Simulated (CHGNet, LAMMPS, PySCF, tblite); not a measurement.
# How well does each level of theory give the cohesive energy of diamond-structure Si?

Reference value: 4.68 ± 0.08 eV/atom (measured, from 0 K enthalpies of formation; zero-point vibration energy (9/8 kB θD) added; as tabulated in Csonka et al. (2009), arXiv:0903.4037).

```json
[
 {"level (code)": "Stillinger–Weber Si.sw (LAMMPS)", "value (eV/atom)": "4.34", "cell (Å³/atom)": "20.02", "error (eV/atom)": "-0.34"},
 {"level (code)": "GFN2-xTB (tblite)", "value (eV/atom)": "3.78", "cell (Å³/atom)": "19.57", "error (eV/atom)": "-0.90"},
 {"level (code)": "IPEA1-xTB (tblite)", "value (eV/atom)": "7.47", "cell (Å³/atom)": "20.75", "error (eV/atom)": "+2.79"},
 {"level (code)": "CHGNet-r²SCAN", "value (eV/atom)": "4.59", "cell (Å³/atom)": "20.14", "error (eV/atom)": "-0.09"},
 {"level (code)": "PBE (PySCF)", "value (eV/atom)": "4.49 ± 0.07", "cell (Å³/atom)": "20.59", "error (eV/atom)": "-0.19"},
 {"level (code)": "PBE0 (PySCF)", "value (eV/atom)": "4.51 ± 0.07", "cell (Å³/atom)": "20.14", "error (eV/atom)": "-0.17"},
 {"level (code)": "Hartree–Fock (PySCF)", "value (eV/atom)": "3.11 ± 0.1", "cell (Å³/atom)": "20.87", "error (eV/atom)": "-1.57"},
 {"level (code)": "MP2 (PySCF)", "value (eV/atom)": "5.17 ± 0.1", "cell (Å³/atom)": "19.72", "error (eV/atom)": "+0.49"}
]
```

Leaving aside Stillinger–Weber Si.sw (such potentials are often fitted to it), GFN2-xTB (doubt noted below), IPEA1-xTB (doubt noted below), CHGNet-r²SCAN (doubt noted below): Once the reference is moved by up to 0.08 eV/atom (a margin picked here for doubts on the reference and the settings) and values within 0.03 eV/atom count as equal, the nearest can be PBE0 (-0.17 eV/atom) or PBE (-0.19 eV/atom). Farthest off among them: Hartree–Fock (-1.57 eV/atom). Within 0.3 eV/atom: PBE, PBE0.

Published values of wave-function and many-body methods: 4.15 eV/atom (published CCSD value, static lattice, TZVP, extrapolated in k, at the 300 K lattice constant; McClain et al. (2017), arXiv:1701.04832).

A ± on a computed value is a rough bar: the spread of its extrapolation, a floor set from checks against published values, or a statistical error. GFN2-xTB, IPEA1-xTB: the free atoms are run in the same model without spin. GFN2-xTB: the method was fitted mainly to molecules. GFN2-xTB, IPEA1-xTB: the run uses a supercell at the zone centre in place of a k mesh. IPEA1-xTB: this parameter set was refitted to ionisation energies, not structures. CHGNet-r²SCAN: free atoms can lie outside what these potentials were trained on. Each level is taken at its own relaxed cell.

Empirical potentials (Stillinger–Weber Si.sw) are fitted to chosen data: where that held the value shown, agreement is built in, and what lay outside the fit can be far off. Machine-learned potentials (CHGNet-r²SCAN) are trained on DFT data: a solid inside that data is no test of them.

Differences are worked out from the printed values.
